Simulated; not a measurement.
# SiNH5 (singlet): wB97M-V, B2PLYP, RKS PBE0 over a scan of the distance N1–H4 along a hydrogen transfer, cc-pVDZ, part 2 of 3

Gaussian basis; cc-pVDZ, all electrons in the functionals, frozen cores in the correlation of double hybrids and RPA. The steps go on from the part before.

**10. wB97M-V, 1.694 Å**

Input file in.yaml:

```yaml
crystal:
  periodic: [false, false, false]
  atoms:
    - {symbol: N, position_ang: [-2.051264, 0.025300, -0.018825]}
    - {symbol: H, position_ang: [-2.348544, 0.993134, -0.018825]}
    - {symbol: H, position_ang: [-2.348543, -0.376999, 0.861435]}
    - {symbol: H, position_ang: [-0.357264, 0.025300, -0.018825]}
    - {symbol: Si, position_ang: [1.082736, 0.025300, -0.018825]}
    - {symbol: H, position_ang: [1.694916, -0.848984, 1.071187]}
    - {symbol: H, position_ang: [1.694916, -0.848984, -1.108837]}
basis:
  gaussian: {orbitals: cc-pVDZ}
magnetization: {spin_polarized: true, initial_magnetization: 0}
hamiltonian: {xc: {name: wB97M-V}}
output: {forces: true, orbitals: {seedname: orbitals}}
```

Command:

```sh
> dft run in.yaml --threads 1 --pin off --events-out ev --progress --plain --max-ram 2393MiB
```

The log of the run:

```text
Functional definition: wB97M-V
  name "wB97M-V"
  cite "Mardirossian & Head-Gordon, J. Chem. Phys. 144, 214110 (2016) doi:10.1063/1.4952647"
  cite "Becke, J. Chem. Phys. 107, 8554 (1997) doi:10.1063/1.475007"
  cite "Vydrov & Van Voorhis, J. Chem. Phys. 133, 244103 (2010) doi:10.1063/1.3521275"
  # Of w^i u^j: cxij and so on, Table III.
  parameter omega = 0.3/bohr
  parameter cx = 0.15
  parameter cx01 = 1.007
  parameter cx10 = 0.259
  parameter css00 = 0.443
  parameter css04 = -1.437
  parameter css10 = -4.535
  parameter css20 = -3.390
  parameter css43 = 4.278
  parameter cos00 = 1.000
  parameter cos10 = 1.358
  parameter cos20 = 2.924
  parameter cos21 = -8.812
  parameter cos60 = -1.390
  parameter cos61 = 9.142
  parameter b = 6.0
  parameter c = 0.01
  gx(w, u) = 1 - cx + cx01*u + cx10*w
  gss(w, u) = css00 + css04*u^4 + css10*w + css20*w^2 + css43*w^4*u^3
  gos(w, u) = cos00 + cos10*w + (cos20 + cos21*u)*w^2 + (cos60 + cos61*u)*w^6
  exchange = spin_sum(e_x_unif_sr(omega)*gx(b97_w, b97_u_x)) + cx*exact_x_sr(omega) + exact_x_lr(omega)
  correlation = spin_sum(e_c_pw_mod_same_spin*gss(b97_w, b97_u_same))
      + integral(e_c_pw_mod_opposite_spin*gos(b97_w_opposite, b97_u_opposite)) + vv10(b, c)
535 factors; integrals over basis functions are off by at most 1.3e-3 eV
193 factors; integrals over basis functions are off by at most 1.1e-5 eV
mean field evaluation 1: about -9433.3391 eV, gradient 3.8e1 eV
mean field evaluation 2: about -9394.4163 eV, gradient 8.0e1 eV
mean field evaluation 4: about -9441.4630 eV, gradient 8.0e0 eV
mean field evaluation 8: about -9441.9220 eV, gradient 3.3e-1 eV
mean field evaluation 16: about -9441.9234 eV, gradient 3.6e-4 eV
mean field evaluation 32: about -9442.1662 eV, gradient 9.6e0 eV
mean field -9442.77298961 eV, -347.0155068269 hartree, gradient 2.5e-5 eV, S^2 0.911090; 3 other end points of the search recorded, 0 dependent functions left out
the calculation of the forces begins
reference -9442.77302723 eV, -347.0155082091 hartree; 13, 13 occupied and 44, 44 virtual orbitals, 535 factors
Total energy: -9442.77302723 eV, -347.0155082091 hartree
Atom 0 at    -2.051264     0.025300    -0.018825 Å, force    -0.112939    -1.066423    -1.445403 eV/Å
Atom 1 at    -2.348544     0.993134    -0.018825 Å, force    -0.060635     0.888411     0.402690 eV/Å
Atom 2 at    -2.348543    -0.376999     0.861435 Å, force    -0.135656    -0.027619     0.926575 eV/Å
Atom 3 at    -0.357264     0.025300    -0.018825 Å, force    -1.729628     0.285417     0.040709 eV/Å
Atom 4 at     1.082736     0.025300    -0.018825 Å, force     2.787137    -1.178400     0.046475 eV/Å
Atom 5 at     1.694916    -0.848984     1.071187 Å, force    -0.352428     0.556635     0.256101 eV/Å
Atom 6 at     1.694916    -0.848984    -1.108837 Å, force    -0.395851     0.541979    -0.227147 eV/Å
Dipole moment:    -0.274562     0.258185     0.243937 e Å
```

It took 29 s on 1 thread of Intel Xeon Platinum 8488C, shared host; peak memory 0.25 GiB.

From the report: ⟨S²⟩ of the determinant 0.911 (pure singlet: 0.00). The determinant is far from a pure spin state, so its energy mixes those of several spin states (harmless only where they are near-degenerate, as at dissociation).

From 1.012 Å: +46.9 kcal/mol.

**11. B2PLYP, 0.942 Å**

Input file in.yaml:

```yaml
crystal:
  periodic: [false, false, false]
  atoms:
    - {symbol: N, position_ang: [-2.035182, 0.025300, -0.018825]}
    - {symbol: H, position_ang: [-2.332462, 0.993134, -0.018825]}
    - {symbol: H, position_ang: [-2.332461, -0.376999, 0.861435]}
    - {symbol: H, position_ang: [-1.093182, 0.025300, -0.018825]}
    - {symbol: Si, position_ang: [1.098818, 0.025300, -0.018825]}
    - {symbol: H, position_ang: [1.710998, -0.848984, 1.071187]}
    - {symbol: H, position_ang: [1.710998, -0.848984, -1.108837]}
basis:
  gaussian: {orbitals: cc-pVDZ}
magnetization: {spin_polarized: true, initial_magnetization: 0}
hamiltonian: {xc: {name: B2PLYP}}
correlation: {electrons: outside_noble_gas}
```

The command is unchanged.

The log of the run, cut to the lines that bear on the results:

```text
Functional definition: B2PLYP
  name "B2PLYP"
  cite "Grimme, J. Chem. Phys. 124, 034108 (2006) doi:10.1063/1.2148954"
  cite "Becke, Phys. Rev. A 38, 3098 (1988) doi:10.1103/PhysRevA.38.3098"
  cite "Lee, Yang & Parr, Phys. Rev. B 37, 785 (1988) doi:10.1103/PhysRevB.37.785"
[...]
534 factors; integrals over basis functions are off by at most 1.3e-3 eV
[...]
mean field -9438.59182851 eV, -346.8618519903 hartree, gradient 4.1e-6 eV, S^2 0.000000; 2 other end points of the search recorded, 0 dependent functions left out
6 core orbitals not correlated: weight in the atoms' cores, before any rotation towards them, 1.000 or more for the frozen orbitals, at most 0.000 for the correlated occupied ones
reference -9438.59198225 eV, -346.8618576404 hartree; 7, 7 occupied and 44, 44 virtual orbitals, 534 factors
second order -9.27667654 eV of doubles, -0.00000000 eV of singles
Total energy: -9441.09668492 eV, -346.9539037656 hartree
```

Wall time 9 s (1 thread of Intel Xeon Platinum 8488C, shared host).

From the report: ⟨S²⟩ of the determinant 0.000 (pure singlet: 0.00).

**12. B2PLYP, 1.012 Å**

Input file in.yaml:

```yaml
crystal:
  periodic: [false, false, false]
  atoms:
    - {symbol: N, position_ang: [-2.036689, 0.025300, -0.018825]}
    - {symbol: H, position_ang: [-2.333969, 0.993134, -0.018825]}
    - {symbol: H, position_ang: [-2.333968, -0.376999, 0.861435]}
    - {symbol: H, position_ang: [-1.024229, 0.025300, -0.018825]}
    - {symbol: Si, position_ang: [1.097311, 0.025300, -0.018825]}
    - {symbol: H, position_ang: [1.709491, -0.848984, 1.071187]}
    - {symbol: H, position_ang: [1.709491, -0.848984, -1.108837]}
basis:
  gaussian: {orbitals: cc-pVDZ}
magnetization: {spin_polarized: true, initial_magnetization: 0}
hamiltonian: {xc: {name: B2PLYP}}
correlation: {electrons: outside_noble_gas}
```

Same command.

The log of the run, cut to the lines that bear on the results:

```text
Functional definition: B2PLYP
  name "B2PLYP"
  cite "Grimme, J. Chem. Phys. 124, 034108 (2006) doi:10.1063/1.2148954"
  cite "Becke, Phys. Rev. A 38, 3098 (1988) doi:10.1103/PhysRevA.38.3098"
  cite "Lee, Yang & Parr, Phys. Rev. B 37, 785 (1988) doi:10.1103/PhysRevB.37.785"
[...]
534 factors; integrals over basis functions are off by at most 1.3e-3 eV
[...]
mean field -9438.70257252 eV, -346.8659217578 hartree, gradient 5.0e-6 eV, S^2 0.000000; 2 other end points of the search recorded, 0 dependent functions left out
6 core orbitals not correlated: weight in the atoms' cores, before any rotation towards them, 1.000 or more for the frozen orbitals, at most 0.000 for the correlated occupied ones
reference -9438.70272630 eV, -346.8659274089 hartree; 7, 7 occupied and 44, 44 virtual orbitals, 534 factors
second order -9.38723188 eV of doubles, -0.00000000 eV of singles
Total energy: -9441.23727890 eV, -346.9590704992 hartree
```

Run time: 9 s. Hardware: 1 thread of Intel Xeon Platinum 8488C, shared host.

From the report: ⟨S²⟩ of the determinant 0.000 (pure singlet: 0.00).

**13. B2PLYP, 1.110 Å**

Input file in.yaml:

```yaml
crystal:
  periodic: [false, false, false]
  atoms:
    - {symbol: N, position_ang: [-2.038775, 0.025300, -0.018825]}
    - {symbol: H, position_ang: [-2.336055, 0.993134, -0.018825]}
    - {symbol: H, position_ang: [-2.336054, -0.376999, 0.861435]}
    - {symbol: H, position_ang: [-0.928775, 0.025300, -0.018825]}
    - {symbol: Si, position_ang: [1.095225, 0.025300, -0.018825]}
    - {symbol: H, position_ang: [1.707405, -0.848984, 1.071187]}
    - {symbol: H, position_ang: [1.707405, -0.848984, -1.108837]}
basis:
  gaussian: {orbitals: cc-pVDZ}
magnetization: {spin_polarized: true, initial_magnetization: 0}
hamiltonian: {xc: {name: B2PLYP}}
correlation: {electrons: outside_noble_gas}
```

Same command.

The log of the run, cut to the lines that bear on the results:

```text
Functional definition: B2PLYP
  name "B2PLYP"
  cite "Grimme, J. Chem. Phys. 124, 034108 (2006) doi:10.1063/1.2148954"
  cite "Becke, Phys. Rev. A 38, 3098 (1988) doi:10.1103/PhysRevA.38.3098"
  cite "Lee, Yang & Parr, Phys. Rev. B 37, 785 (1988) doi:10.1103/PhysRevB.37.785"
[...]
536 factors; integrals over basis functions are off by at most 1.3e-3 eV
[...]
mean field -9438.50281637 eV, -346.8585808546 hartree, gradient 1.9e-6 eV, S^2 0.034226; 3 other end points of the search recorded, 0 dependent functions left out
6 core orbitals not correlated: weight in the atoms' cores, before any rotation towards them, 1.000 or more for the frozen orbitals, at most 0.000 for the correlated occupied ones
reference -9438.50297015 eV, -346.8585865059 hartree; 7, 7 occupied and 44, 44 virtual orbitals, 536 factors
second order -9.52975400 eV of doubles, -0.00000000 eV of singles
Total energy: -9441.07600373 eV, -346.9531437459 hartree
```

Run time: 10 s. Hardware: 1 thread of Intel Xeon Platinum 8488C, shared host.

From the report: ⟨S²⟩ of the determinant 0.034 (pure singlet: 0.00).

From 1.012 Å: +3.7 kcal/mol.

**14. B2PLYP, 1.207 Å**

Input file in.yaml:

```yaml
crystal:
  periodic: [false, false, false]
  atoms:
    - {symbol: N, position_ang: [-2.040849, 0.025300, -0.018825]}
    - {symbol: H, position_ang: [-2.338129, 0.993134, -0.018825]}
    - {symbol: H, position_ang: [-2.338129, -0.376999, 0.861435]}
    - {symbol: H, position_ang: [-0.833849, 0.025300, -0.018825]}
    - {symbol: Si, position_ang: [1.093151, 0.025300, -0.018825]}
    - {symbol: H, position_ang: [1.705331, -0.848984, 1.071187]}
    - {symbol: H, position_ang: [1.705331, -0.848984, -1.108837]}
basis:
  gaussian: {orbitals: cc-pVDZ}
magnetization: {spin_polarized: true, initial_magnetization: 0}
hamiltonian: {xc: {name: B2PLYP}}
correlation: {electrons: outside_noble_gas}
```

Launched as before.

The log of the run, cut to the lines that bear on the results:

```text
Functional definition: B2PLYP
  name "B2PLYP"
  cite "Grimme, J. Chem. Phys. 124, 034108 (2006) doi:10.1063/1.2148954"
  cite "Becke, Phys. Rev. A 38, 3098 (1988) doi:10.1103/PhysRevA.38.3098"
  cite "Lee, Yang & Parr, Phys. Rev. B 37, 785 (1988) doi:10.1103/PhysRevB.37.785"
[...]
537 factors; integrals over basis functions are off by at most 1.3e-3 eV
[...]
mean field -9438.10070941 eV, -346.8438036963 hartree, gradient 9.2e-7 eV, S^2 0.149504; 4 other end points of the search recorded, 0 dependent functions left out
6 core orbitals not correlated: weight in the atoms' cores, before any rotation towards them, 1.000 or more for the frozen orbitals, at most 0.000 for the correlated occupied ones
reference -9438.10086324 eV, -346.8438093496 hartree; 7, 7 occupied and 44, 44 virtual orbitals, 537 factors
second order -9.61674957 eV of doubles, -0.00000000 eV of singles
Total energy: -9440.69738562 eV, -346.9392297872 hartree
```

Run time: 9.5 s. Hardware: 1 thread of Intel Xeon Platinum 8488C, shared host.

From the report: ⟨S²⟩ of the determinant 0.150 (pure singlet: 0.00).

From 1.012 Å: +12.5 kcal/mol.

**15. B2PLYP, 1.305 Å**

Input file in.yaml:

```yaml
crystal:
  periodic: [false, false, false]
  atoms:
    - {symbol: N, position_ang: [-2.042945, 0.025300, -0.018825]}
    - {symbol: H, position_ang: [-2.340225, 0.993134, -0.018825]}
    - {symbol: H, position_ang: [-2.340224, -0.376999, 0.861435]}
    - {symbol: H, position_ang: [-0.737945, 0.025300, -0.018825]}
    - {symbol: Si, position_ang: [1.091055, 0.025300, -0.018825]}
    - {symbol: H, position_ang: [1.703235, -0.848984, 1.071187]}
    - {symbol: H, position_ang: [1.703235, -0.848984, -1.108837]}
basis:
  gaussian: {orbitals: cc-pVDZ}
magnetization: {spin_polarized: true, initial_magnetization: 0}
hamiltonian: {xc: {name: B2PLYP}}
correlation: {electrons: outside_noble_gas}
```

Launched as before.

The log of the run, cut to the lines that bear on the results:

```text
Functional definition: B2PLYP
  name "B2PLYP"
  cite "Grimme, J. Chem. Phys. 124, 034108 (2006) doi:10.1063/1.2148954"
  cite "Becke, Phys. Rev. A 38, 3098 (1988) doi:10.1103/PhysRevA.38.3098"
  cite "Lee, Yang & Parr, Phys. Rev. B 37, 785 (1988) doi:10.1103/PhysRevB.37.785"
[...]
537 factors; integrals over basis functions are off by at most 1.3e-3 eV
[...]
mean field -9437.66406492 eV, -346.8277573072 hartree, gradient 3.8e-6 eV, S^2 0.385319; 5 other end points of the search recorded, 0 dependent functions left out
6 core orbitals not correlated: weight in the atoms' cores, before any rotation towards them, 1.000 or more for the frozen orbitals, at most 0.000 for the correlated occupied ones
reference -9437.66421858 eV, -346.8277629543 hartree; 7, 7 occupied and 44, 44 virtual orbitals, 537 factors
second order -9.54451753 eV of doubles, -0.00000000 eV of singles
Total energy: -9440.24123831 eV, -346.9224666827 hartree
```

Run time: 8.5 s. Hardware: 1 thread of Intel Xeon Platinum 8488C, shared host.

From the report: ⟨S²⟩ of the determinant 0.385 (pure singlet: 0.00).

From 1.012 Å: +23.0 kcal/mol.

**16. B2PLYP, 1.402 Å**

Input file in.yaml:

```yaml
crystal:
  periodic: [false, false, false]
  atoms:
    - {symbol: N, position_ang: [-2.045020, 0.025300, -0.018825]}
    - {symbol: H, position_ang: [-2.342299, 0.993134, -0.018825]}
    - {symbol: H, position_ang: [-2.342299, -0.376999, 0.861435]}
    - {symbol: H, position_ang: [-0.643020, 0.025300, -0.018825]}
    - {symbol: Si, position_ang: [1.088980, 0.025300, -0.018825]}
    - {symbol: H, position_ang: [1.701161, -0.848984, 1.071187]}
    - {symbol: H, position_ang: [1.701161, -0.848984, -1.108837]}
basis:
  gaussian: {orbitals: cc-pVDZ}
magnetization: {spin_polarized: true, initial_magnetization: 0}
hamiltonian: {xc: {name: B2PLYP}}
correlation: {electrons: outside_noble_gas}
```

Launched as before.

The log of the run, cut to the lines that bear on the results:

```text
Functional definition: B2PLYP
  name "B2PLYP"
  cite "Grimme, J. Chem. Phys. 124, 034108 (2006) doi:10.1063/1.2148954"
  cite "Becke, Phys. Rev. A 38, 3098 (1988) doi:10.1103/PhysRevA.38.3098"
  cite "Lee, Yang & Parr, Phys. Rev. B 37, 785 (1988) doi:10.1103/PhysRevB.37.785"
[...]
536 factors; integrals over basis functions are off by at most 1.4e-3 eV
[...]
mean field -9437.36231593 eV, -346.8166682364 hartree, gradient 1.5e-6 eV, S^2 0.652105; 5 other end points of the search recorded, 0 dependent functions left out
6 core orbitals not correlated: weight in the atoms' cores, before any rotation towards them, 1.000 or more for the frozen orbitals, at most 0.000 for the correlated occupied ones
reference -9437.36246964 eV, -346.8166738853 hartree; 7, 7 occupied and 44, 44 virtual orbitals, 536 factors
second order -9.25024266 eV of doubles, -0.00000000 eV of singles
Total energy: -9439.86003516 eV, -346.9084577252 hartree
```

Wall time 11 s (1 thread of Intel Xeon Platinum 8488C, shared host).

From the report: ⟨S²⟩ of the determinant 0.652 (pure singlet: 0.00). The determinant is far from a pure spin state, so its energy mixes those of several spin states (harmless only where they are near-degenerate, as at dissociation).

From 1.012 Å: +31.8 kcal/mol.

**17. B2PLYP, 1.499 Å**

Input file in.yaml:

```yaml
crystal:
  periodic: [false, false, false]
  atoms:
    - {symbol: N, position_ang: [-2.047094, 0.025300, -0.018825]}
    - {symbol: H, position_ang: [-2.344374, 0.993134, -0.018825]}
    - {symbol: H, position_ang: [-2.344373, -0.376999, 0.861435]}
    - {symbol: H, position_ang: [-0.548094, 0.025300, -0.018825]}
    - {symbol: Si, position_ang: [1.086906, 0.025300, -0.018825]}
    - {symbol: H, position_ang: [1.699086, -0.848984, 1.071187]}
    - {symbol: H, position_ang: [1.699086, -0.848984, -1.108837]}
basis:
  gaussian: {orbitals: cc-pVDZ}
magnetization: {spin_polarized: true, initial_magnetization: 0}
hamiltonian: {xc: {name: B2PLYP}}
correlation: {electrons: outside_noble_gas}
```

Launched as before.

The log of the run, cut to the lines that bear on the results:

```text
Functional definition: B2PLYP
  name "B2PLYP"
  cite "Grimme, J. Chem. Phys. 124, 034108 (2006) doi:10.1063/1.2148954"
  cite "Becke, Phys. Rev. A 38, 3098 (1988) doi:10.1103/PhysRevA.38.3098"
  cite "Lee, Yang & Parr, Phys. Rev. B 37, 785 (1988) doi:10.1103/PhysRevB.37.785"
[...]
537 factors; integrals over basis functions are off by at most 1.4e-3 eV
[...]
mean field -9437.24227184 eV, -346.8122566977 hartree, gradient 1.4e-6 eV, S^2 0.824190; 5 other end points of the search recorded, 0 dependent functions left out
6 core orbitals not correlated: weight in the atoms' cores, before any rotation towards them, 1.000 or more for the frozen orbitals, at most 0.000 for the correlated occupied ones
reference -9437.24242526 eV, -346.8122623357 hartree; 7, 7 occupied and 44, 44 virtual orbitals, 537 factors
second order -8.89463454 eV of doubles, -0.00000000 eV of singles
Total energy: -9439.64397659 eV, -346.9005177192 hartree
```

Run time: 11 s. Hardware: 1 thread of Intel Xeon Platinum 8488C, shared host.

From the report: ⟨S²⟩ of the determinant 0.824 (pure singlet: 0.00). The determinant is far from a pure spin state, so its energy mixes those of several spin states (harmless only where they are near-degenerate, as at dissociation).

From 1.012 Å: +36.7 kcal/mol.

**18. B2PLYP, 1.597 Å**

Input file in.yaml:

```yaml
crystal:
  periodic: [false, false, false]
  atoms:
    - {symbol: N, position_ang: [-2.049190, 0.025300, -0.018825]}
    - {symbol: H, position_ang: [-2.346470, 0.993134, -0.018825]}
    - {symbol: H, position_ang: [-2.346469, -0.376999, 0.861435]}
    - {symbol: H, position_ang: [-0.452190, 0.025300, -0.018825]}
    - {symbol: Si, position_ang: [1.084810, 0.025300, -0.018825]}
    - {symbol: H, position_ang: [1.696991, -0.848984, 1.071187]}
    - {symbol: H, position_ang: [1.696991, -0.848984, -1.108837]}
basis:
  gaussian: {orbitals: cc-pVDZ}
magnetization: {spin_polarized: true, initial_magnetization: 0}
hamiltonian: {xc: {name: B2PLYP}}
correlation: {electrons: outside_noble_gas}
```

The command is unchanged.

The log of the run, cut to the lines that bear on the results:

```text
Functional definition: B2PLYP
  name "B2PLYP"
  cite "Grimme, J. Chem. Phys. 124, 034108 (2006) doi:10.1063/1.2148954"
  cite "Becke, Phys. Rev. A 38, 3098 (1988) doi:10.1103/PhysRevA.38.3098"
  cite "Lee, Yang & Parr, Phys. Rev. B 37, 785 (1988) doi:10.1103/PhysRevB.37.785"
[...]
537 factors; integrals over basis functions are off by at most 1.2e-3 eV
[...]
mean field -9437.21811863 eV, -346.8113690834 hartree, gradient 8.1e-6 eV, S^2 0.910512; 5 other end points of the search recorded, 0 dependent functions left out
6 core orbitals not correlated: weight in the atoms' cores, before any rotation towards them, 1.000 or more for the frozen orbitals, at most 0.000 for the correlated occupied ones
reference -9437.21827175 eV, -346.8113747107 hartree; 7, 7 occupied and 44, 44 virtual orbitals, 537 factors
second order -8.60232194 eV of doubles, -0.00000000 eV of singles
Total energy: -9439.54089868 eV, -346.8967296758 hartree
```

Wall time 9.5 s (1 thread of Intel Xeon Platinum 8488C, shared host).

From the report: ⟨S²⟩ of the determinant 0.911 (pure singlet: 0.00). The determinant is far from a pure spin state, so its energy mixes those of several spin states (harmless only where they are near-degenerate, as at dissociation).

From 1.012 Å: +39.1 kcal/mol.

**19. B2PLYP, 1.694 Å**

Input file in.yaml:

```yaml
crystal:
  periodic: [false, false, false]
  atoms:
    - {symbol: N, position_ang: [-2.051264, 0.025300, -0.018825]}
    - {symbol: H, position_ang: [-2.348544, 0.993134, -0.018825]}
    - {symbol: H, position_ang: [-2.348543, -0.376999, 0.861435]}
    - {symbol: H, position_ang: [-0.357264, 0.025300, -0.018825]}
    - {symbol: Si, position_ang: [1.082736, 0.025300, -0.018825]}
    - {symbol: H, position_ang: [1.694916, -0.848984, 1.071187]}
    - {symbol: H, position_ang: [1.694916, -0.848984, -1.108837]}
basis:
  gaussian: {orbitals: cc-pVDZ}
magnetization: {spin_polarized: true, initial_magnetization: 0}
hamiltonian: {xc: {name: B2PLYP}}
correlation: {electrons: outside_noble_gas}
```

Same command.

The log of the run, cut to the lines that bear on the results:

```text
Functional definition: B2PLYP
  name "B2PLYP"
  cite "Grimme, J. Chem. Phys. 124, 034108 (2006) doi:10.1063/1.2148954"
  cite "Becke, Phys. Rev. A 38, 3098 (1988) doi:10.1103/PhysRevA.38.3098"
  cite "Lee, Yang & Parr, Phys. Rev. B 37, 785 (1988) doi:10.1103/PhysRevB.37.785"
[...]
535 factors; integrals over basis functions are off by at most 1.3e-3 eV
[...]
mean field -9437.16341350 eV, -346.8093587072 hartree, gradient 2.2e-6 eV, S^2 0.952349; 4 other end points of the search recorded, 0 dependent functions left out
6 core orbitals not correlated: weight in the atoms' cores, before any rotation towards them, 1.000 or more for the frozen orbitals, at most 0.000 for the correlated occupied ones
reference -9437.16356649 eV, -346.8093643292 hartree; 7, 7 occupied and 44, 44 virtual orbitals, 535 factors
second order -8.39511499 eV of doubles, -0.00000000 eV of singles
Total energy: -9439.43024753 eV, -346.8926633212 hartree
```

Run time: 11 s. Hardware: 1 thread of Intel Xeon Platinum 8488C, shared host.

From the report: ⟨S²⟩ of the determinant 0.952 (pure singlet: 0.00). The determinant is far from a pure spin state, so its energy mixes those of several spin states (harmless only where they are near-degenerate, as at dissociation).

From 1.012 Å: +41.7 kcal/mol.

(Part 2 of 3 ends here.)
